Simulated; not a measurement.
# Property card for Rh

Rh:
```
Rh
1.0
    0.00000     1.91497     1.91497
    1.91497     0.00000     1.91497
    1.91497     1.91497     0.00000
Rh
1
Cartesian
  0.00000   0.00000   0.00000
```

Space group Fm-3m (No. 225), fcc (Cu type); conventional cell a = b = c = 3.8299 Å, α = β = γ = 90.00°.

Method: the unnamed program at the PBE level (PAW). Geometry: relaxed at this level of theory. Other levels are named where they apply.

**Cell and energy**

```yaml
volume_per_atom: 14.04 Å³
density: 12.17 g/cm³
```

**Electronic structure**

```yaml
electronic_character: metallic (no gap)
Density of states at the Fermi level: 1.3 states/eV per atom (mean over ±0.08 eV)
```

**Mechanics**

```yaml
Bulk modulus (Birch–Murnaghan fit): 2570 kbar
Pressure derivative B′: 5.2
Elastic constants (relaxed ions, GPa): C11 = 409, C12 = 181, C44 = 183
mechanical_stability: stable (all eigenvalues of C positive)
hill_bulk_and_shear_moduli: 257 and 152 GPa
Young's modulus: 380 GPa
Poisson's ratio: 0.25
debye_temperature_from_the_elastic_constants: 484 K
```

Measured values beside these (the calculation is for a static lattice, so differences also hold thermal and zero-point effects unless the basis says static lattice):

| quantity | measured | PBE | basis and source |
|---|---|---|---|
| a (Å) | 3.794 | 3.830 | static lattice; 0 K; static lattice: zero-point anharmonic expansion removed; as given in Daniel Mejia-Rodriguez, S. B. Trickey, Physical review. B. (2018), arXiv:1807.09216 |
| B₀ (GPa) | 271 | 257 | static lattice; 0 K; corrected for temperature and zero-point phonon effects; as given in H. Levämäki, M. P. J. Punkkinen, K. Kokko et al., Physical Review B (2014), arXiv:1402.3671 |
| C11 (GPa) | 413 | 409 | temperature not stated; as given in Michael J. Mehl, Dimitrios A. Papaconstantopoulos, Physical review. B, Condensed matter (1996), arXiv:mtrl-th/9602003 |
| C12 (GPa) | 194 | 181 | temperature not stated; as given in Michael J. Mehl, Dimitrios A. Papaconstantopoulos, Physical review. B, Condensed matter (1996), arXiv:mtrl-th/9602003 |
| C44 (GPa) | 184 | 183 | temperature not stated; as given in Michael J. Mehl, Dimitrios A. Papaconstantopoulos, Physical review. B, Condensed matter (1996), arXiv:mtrl-th/9602003 |

The PBE relaxation kept the symmetry of its start. No spin polarisation was allowed. As this level gives no gap, shear constants depend on the k-mesh and smearing (Fermi–Dirac, 0.1 eV here). On the denser mesh and wider smearing of the elastic run this cell carries a stress of 0.4 GPa. Scalar-relativistic: spin–orbit coupling is off unless named, which matters more the heavier the elements.

Potentials: the later of the program's two PAW sets.
